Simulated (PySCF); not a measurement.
**UPBE/aug-cc-pVTZ run of OF (Oxygen monofluoride)**

What is the vertical electron affinity of OF (Oxygen monofluoride) at UPBE/aug-cc-pVTZ? The job is set up through a Python script.

Program for the calculation: PySCF 2.14.0.

1 further run of the same task is left out (set aside as unsound or not needed). Runs told in other sessions of the task aren't counted.

## Step 1: The structure to begin with

OF has 2 atoms, charge 0, and is taken as a doublet. As SMILES, `[O]F`. The coordinates come from a GFN2-xTB relaxation.

Bond lengths: O1–F2 1.298 Å.

## Step 2: The energy at UPBE/aug-cc-pVTZ

The input, input.py:

```python
# Oxygen monofluoride
from pyscf import gto, dft

mol = gto.Mole()
mol.atom = '''
O      0.000000     0.000000     0.000000
F      0.000000     0.000000     2.453715
'''
mol.basis = 'aug-cc-pvtz'
mol.verbose = 4
mol.charge = 0
mol.unit = 'bohr'
mol.spin = 1
mol.max_memory = 1860
mol.build()

calc0 = dft.UKS(mol, xc='pbe')
calc0.grids.level = 5
calc0.conv_tol = 1e-10
calc0.kernel()
if not calc0.converged:
    calc0 = calc0.newton().run(calc0.mo_coeff, calc0.mo_occ)

etot = calc0.e_tot
print('E = %.10f Eh' % etot)
```

Run with:

```console
$ OMP_NUM_THREADS=1 python input.py
```

The program printed:

```text
PySCF version 2.14.0

[INPUT] num. atoms = 2
[INPUT] num. electrons = 17
[INPUT] charge = 0
[INPUT] spin (= nelec alpha-beta = 2S) = 1
[INPUT] symmetry False subgroup None
[INPUT] Mole.unit = bohr
[INPUT] Symbol           X                Y                Z      unit          X                Y                Z       unit  Magmom
[INPUT]  1 O      0.000000000000   0.000000000000   0.000000000000 AA    0.000000000000   0.000000000000   0.000000000000 Bohr   0.0
[INPUT]  2 F      0.000000000000   0.000000000000   1.298450060093 AA    0.000000000000   0.000000000000   2.453715000000 Bohr   0.0

nuclear repulsion = 29.3432611366846
number of shells = 26
number of NR pGTOs = 116
number of NR cGTOs = 92
basis = aug-cc-pvtz
ecp = {}

******** <class 'pyscf.dft.uks.UKS'> ********
method = UKS
initial guess = minao
damping factor = 0
level_shift factor = 0
DIIS = <class 'pyscf.scf.diis.CDIIS'>
diis_start_cycle = 1
diis_space = 8
diis_damp = 0
SCF conv_tol = 1e-10
SCF conv_tol_grad = None
SCF max_cycles = 50
direct_scf = True
direct_scf_tol = 1e-13
number electrons alpha = 9  beta = 8
XC library pyscf.dft.libxc version 7.0.0
    S. Lehtola, C. Steigemann, M. J.T. Oliveira, and M. A.L. Marques.,  SoftwareX 7, 1–5 (2018)
XC functionals = pbe
    J. P. Perdew, K. Burke, and M. Ernzerhof.,  Phys. Rev. Lett. 77, 3865 (1996)
    J. P. Perdew, K. Burke, and M. Ernzerhof.,  Phys. Rev. Lett. 78, 1396 (1997)
    J. P. Perdew, K. Burke, and M. Ernzerhof.,  Phys. Rev. Lett. 77, 3865 (1996)
    J. P. Perdew, K. Burke, and M. Ernzerhof.,  Phys. Rev. Lett. 78, 1396 (1997)
radial grids:
    Treutler-Ahlrichs [JCP 102, 346 (1995); DOI:10.1063/1.469408] (M4) radial grids

becke partition: Becke, JCP 88, 2547 (1988); DOI:10.1063/1.454033
pruning grids: <function nwchem_prune>
grids dens level: 5
symmetrized grids: False
atomic radii adjust function: <function treutler_atomic_radii_adjust>
small_rho_cutoff = 0
Set gradient conv threshold to 1e-05
tot grids = 86856
init E= -174.987388623817
[... the frontier-level lines of each cycle are left out ...]


cycle= 1 E= -174.768998523064  delta_E= 0.218  |g|= 0.217  |ddm|= 0.811
cycle= 2 E= -174.731437054059  delta_E= 0.0376  |g|= 0.399  |ddm|= 0.266
cycle= 3 E= -174.778547307467  delta_E= -0.0471  |g|= 0.145  |ddm|= 0.201
cycle= 4 E= -174.78464077536  delta_E= -0.00609  |g|= 0.0178  |ddm|= 0.0562
cycle= 5 E= -174.784734448908  delta_E= -9.37e-05  |g|= 0.00113  |ddm|= 0.00782
cycle= 6 E= -174.78473533346  delta_E= -8.85e-07  |g|= 0.000556  |ddm|= 0.00128
cycle= 7 E= -174.784735430193  delta_E= -9.67e-08  |g|= 0.000175  |ddm|= 0.000282
cycle= 8 E= -174.784735440948  delta_E= -1.08e-08  |g|= 5.36e-05  |ddm|= 0.000114
cycle= 9 E= -174.784735442075  delta_E= -1.13e-09  |g|= 1.49e-05  |ddm|= 4.02e-05
cycle= 10 E= -174.784735442214  delta_E= -1.39e-10  |g|= 5.7e-06  |ddm|= 2.85e-05
cycle= 11 E= -174.784735442276  delta_E= -6.14e-11  |g|= 5.13e-06  |ddm|= 2.67e-05
Extra cycle  E= -174.784735442333  delta_E= -5.7e-11  |g|= 5.61e-06  |ddm|= 2.68e-05
converged SCF energy = -174.784735442333  <S^2> = 0.75203407  2S+1 = 2.002033
E = -174.7847354423 Eh
```

Wall time 6.3 s (1 thread of Intel Xeon 6975P-C (Granite Rapids), shared host); peak memory 0.43 GiB.

## Step 3: The singlet anion at the same level

The input, job.py:

```python
from pyscf import gto, dft

molecule = gto.M(
    atom='''
O      0.000000     0.000000     0.000000
F      0.000000     0.000000     1.298450
''',
    max_memory=1860,
    verbose=4,
    charge=-1,
    basis='aug-cc-pvtz',
)

myscf = dft.RKS(molecule, xc='pbe')
myscf.grids.level = 5
myscf.conv_tol = 1e-10
myscf.kernel()
if not myscf.converged:
    myscf = myscf.newton().run(myscf.mo_coeff, myscf.mo_occ)

e_final = myscf.e_tot
print(f'total energy: {e_final:.8f} hartree')
```

Run with:

```console
$ OMP_NUM_THREADS=1 python job.py
```

The program printed:

```text
PySCF version 2.14.0

[INPUT] num. atoms = 2
[INPUT] num. electrons = 18
[INPUT] charge = -1
[INPUT] spin (= nelec alpha-beta = 2S) = 0
[INPUT] symmetry False subgroup None
[INPUT] Mole.unit = angstrom
[INPUT] Symbol           X                Y                Z      unit          X                Y                Z       unit  Magmom
[INPUT]  1 O      0.000000000000   0.000000000000   0.000000000000 AA    0.000000000000   0.000000000000   0.000000000000 Bohr   0.0
[INPUT]  2 F      0.000000000000   0.000000000000   1.298450000000 AA    0.000000000000   0.000000000000   2.453714886442 Bohr   0.0

nuclear repulsion = 29.3432624946975
number of shells = 26
number of NR pGTOs = 116
number of NR cGTOs = 92
basis = aug-cc-pvtz
ecp = {}

******** <class 'pyscf.dft.rks.RKS'> ********
method = RKS
initial guess = minao
damping factor = 0
level_shift factor = 0
DIIS = <class 'pyscf.scf.diis.CDIIS'>
diis_start_cycle = 1
diis_space = 8
diis_damp = 0
SCF conv_tol = 1e-10
SCF conv_tol_grad = None
SCF max_cycles = 50
direct_scf = True
direct_scf_tol = 1e-13
XC library pyscf.dft.libxc version 7.0.0
    S. Lehtola, C. Steigemann, M. J.T. Oliveira, and M. A.L. Marques.,  SoftwareX 7, 1–5 (2018)
XC functionals = pbe
    J. P. Perdew, K. Burke, and M. Ernzerhof.,  Phys. Rev. Lett. 77, 3865 (1996)
    J. P. Perdew, K. Burke, and M. Ernzerhof.,  Phys. Rev. Lett. 78, 1396 (1997)
    J. P. Perdew, K. Burke, and M. Ernzerhof.,  Phys. Rev. Lett. 77, 3865 (1996)
    J. P. Perdew, K. Burke, and M. Ernzerhof.,  Phys. Rev. Lett. 78, 1396 (1997)
radial grids:
    Treutler-Ahlrichs [JCP 102, 346 (1995); DOI:10.1063/1.469408] (M4) radial grids

becke partition: Becke, JCP 88, 2547 (1988); DOI:10.1063/1.454033
pruning grids: <function nwchem_prune>
grids dens level: 5
symmetrized grids: False
atomic radii adjust function: <function treutler_atomic_radii_adjust>
small_rho_cutoff = 0
Set gradient conv threshold to 1e-05
Initial guess from minao.
tot grids = 86856
init E= -174.987388708971
  HOMO = -0.28933019177597  LUMO = -0.0360919917931142  gap/eV = 6.89096
cycle= 1 E= -174.707790521016  delta_E= 0.28  |g|= 0.769  |ddm|= 1.09

WARN: HOMO 0.272340996967208 == LUMO 0.272340996967209

cycle= 2 E= -171.563270055093  delta_E= 3.14  |g|= 2.85  |ddm|=  103
  HOMO = 0.0453241650077852  LUMO = 0.200612813564517  gap/eV = 4.22562
cycle= 3 E= -174.816132676548  delta_E= -3.25  |g|= 0.329  |ddm|=  103
  HOMO = 0.082900637688099  LUMO = 0.201808048888832  gap/eV = 3.23564
cycle= 4 E= -174.828810479487  delta_E= -0.0127  |g|= 0.262  |ddm|= 0.26
  HOMO = 0.107891427967566  LUMO = 0.207730423591176  gap/eV = 2.71676
cycle= 5 E= -174.836716326843  delta_E= -0.00791  |g|= 0.12  |ddm|= 0.243
  HOMO = 0.109617582992617  LUMO = 0.206126587561748  gap/eV = 2.62614
cycle= 6 E= -174.838833814664  delta_E= -0.00212  |g|= 0.0105  |ddm|= 0.0572
  HOMO = 0.1079137544801  LUMO = 0.205675330942642  gap/eV = 2.66023
cycle= 7 E= -174.838859610097  delta_E= -2.58e-05  |g|= 0.00158  |ddm|= 0.0111
  HOMO = 0.107681647071831  LUMO = 0.205561042457333  gap/eV = 2.66343
cycle= 8 E= -174.83886012595  delta_E= -5.16e-07  |g|= 0.0002  |ddm|= 0.00177
  HOMO = 0.107660508921989  LUMO = 0.205553931497354  gap/eV = 2.66382
cycle= 9 E= -174.838860133136  delta_E= -7.19e-09  |g|= 6.41e-05  |ddm|= 9.57e-05
  HOMO = 0.107651129387851  LUMO = 0.205550313392422  gap/eV = 2.66397
cycle= 10 E= -174.838860133996  delta_E= -8.6e-10  |g|= 4.71e-06  |ddm|= 6.51e-05
  HOMO = 0.107650143554433  LUMO = 0.205550236014338  gap/eV = 2.66400
cycle= 11 E= -174.838860134001  delta_E= -5.14e-12  |g|= 5.35e-07  |ddm|= 5.17e-06
  HOMO = 0.107649974629322  LUMO = 0.20555017376903  gap/eV = 2.66400
Extra cycle  E= -174.838860134002  delta_E= -4.26e-13  |g|= 1.18e-06  |ddm|= 1.65e-06
converged SCF energy = -174.838860134002
total energy: -174.83886013 hartree
```

It took 4.5 s on 1 thread of Intel Xeon 6975P-C (Granite Rapids), shared host; peak memory 0.42 GiB.

## Step 4: Results

Level: UPBE/aug-cc-pVTZ.

```
                                                            quantity          value
                                            doublet OF: total energy  -174.78474 Eh
                                           doublet OF: dipole moment         0.35 D
                      doublet OF: HOMO energy (highest over α and β)       -6.83 eV
                       doublet OF: LUMO energy (lowest over α and β)       -6.27 eV
                                                    doublet OF: ⟨S²⟩          0.752
                                         singlet anion: total energy  -174.83886 Eh
                                          singlet anion: HOMO energy        2.93 eV
                                          singlet anion: LUMO energy        5.59 eV
singlet anion: HOMO–LUMO gap (to an unbound level, set by the basis)        2.66 eV
                   vertical electron affinity (to the singlet anion)       1.473 eV
```

What this shows: At fixed nuclei the extra electron is bound by 1.47 eV (34 kcal/mol). The HOMO (singlet anion) lies at positive energy, 2.93 eV, from the functional's self-interaction, a short basis or an electron that isn't bound; only total energies against the neutral tell.
